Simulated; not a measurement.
Rock-salt ScN was calculated with Hartree–Fock (PAW).

Numerical settings: plane-wave cutoff 460 eV, 10×10×10 k mesh, Fermi–Dirac smearing 0.01 eV, scalar-relativistic PAW data made under PBE.

Response to compression and expansion:

```json
[
 {"V (Å³/atom)": "11.188", "P (GPa)": "14.44", "direct gap at Γ (eV)": "11.763", "smallest gap on the k mesh (eV)": "7.942"},
 {"V (Å³/atom)": "11.570", "P (GPa)": "5.81", "direct gap at Γ (eV)": "11.681", "smallest gap on the k mesh (eV)": "7.994"},
 {"V (Å³/atom)": "11.869", "P (GPa)": "-0.04", "direct gap at Γ (eV)": "11.614", "smallest gap on the k mesh (eV)": "8.028"},
 {"V (Å³/atom)": "12.163", "P (GPa)": "-5.14", "direct gap at Γ (eV)": "11.547", "smallest gap on the k mesh (eV)": "8.054"},
 {"V (Å³/atom)": "12.460", "P (GPa)": "-9.68", "direct gap at Γ (eV)": "11.478", "smallest gap on the k mesh (eV)": "8.076"}
]
```

The fundamental gap (8.03 eV at the equilibrium volume, on the SCF mesh) lies elsewhere than Γ–Γ.

Measured, for comparison: band gap 0.9 ± 0.1 eV (temperature not stated, not corrected to a static lattice, indirect Γ-X, our sources range from 0.90 to 1.30; as tabulated in Qteish et al. (2006), arXiv:cond-mat/0611435).
